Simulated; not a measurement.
## Magnetic moment of antiferromagnetic (type II) rock-salt NiO: levels of theory against measurement

Reference value: 1.64 μB (measured, temperature not stated, site moment of the metal atom, antiferromagnet; as tabulated in Liu et al. (2019), arXiv:1902.05025).

| level (code) | value (μB) | cell (Å³/atom) |
|---|---|---|
| LDA | ? | 8.37 |
| PBE | 1.37 | 9.21 |
| PBEsol-D3(BJ) | 1.28 | 8.66 |
| rVV10 | 1.38 | 9.39 |
| PBE+U (ortho-atomic projectors, U_eff Ni 6.2 eV) | ? | 9.63 |
| r²SCAN+rVV10 | 1.57 | 8.93 |
| B3LYP (VWN-RPA form) | 1.64 | 9.39 |
| dielectric-dependent PBE hybrid | 1.49 | 9.06 |
| Hartree–Fock | ? | 9.62 |

Task: Complete the blanks.

Result: 
- LDA, value (μB): 1.14
- PBE+U (ortho-atomic projectors), value (μB): 1.68
- Hartree–Fock, value (μB): 1.88

Differences against the reference: LDA -0.50 μB, PBE -0.27 μB, PBEsol-D3(BJ) -0.36 μB, rVV10 -0.26 μB, PBE+U (ortho-atomic projectors) +0.04 μB, r²SCAN+rVV10 -0.07 μB, B3LYP (VWN-RPA form) 0.00 μB, dielectric-dependent PBE hybrid -0.15 μB, Hartree–Fock +0.24 μB.

Once the reference is moved by up to 0.10 μB (a margin picked here for doubts on the reference and the settings, and for temperature and zero-point motion) and values within 0.02 μB count as equal, the nearest can be B3LYP (VWN-RPA form) (0.00 μB), PBE+U (ortho-atomic projectors) (+0.04 μB), r²SCAN+rVV10 (-0.07 μB) or, just at the edge of the margin, dielectric-dependent PBE hybrid (-0.15 μB). Farthest off among them: LDA (-0.50 μB). Other neutron measurements of NiO gave larger moments, beyond this margin, and against those the order of the nearest levels can change.

Computed moments are spin moments: for ferromagnetic elements the cell's total per atom, else within a sphere about the site; measured ones can hold an orbital part. Other magnetic orders were not compared. Spin-polarised runs: LDA (opposed moments), PBE (opposed moments), PBEsol-D3(BJ) (opposed moments), rVV10 (opposed moments), PBE+U (ortho-atomic projectors) (opposed moments), r²SCAN+rVV10 (opposed moments), B3LYP (VWN-RPA form) (opposed moments), dielectric-dependent PBE hybrid (opposed moments), Hartree–Fock (opposed moments). The dielectric-dependent PBE hybrid took an exact-exchange fraction of 0.058 (1/ε∞ as computed; this ε∞ is far above the measured one, so the fraction is much smaller than the measured ε∞ would give). PBE+U (ortho-atomic projectors): results with U depend on the projectors and the PAW data. PBE+U (ortho-atomic projectors) takes U_eff Ni 6.2 eV. Values are at the level's own relaxed cell; dielectric-dependent PBE hybrid at the measured cell. Cutoffs and k meshes differ between the levels. The program's density-functional and Hartree–Fock values are scalar-relativistic unless marked +SOC, with PAW data made under PBE.

Differences are worked out from the printed values.
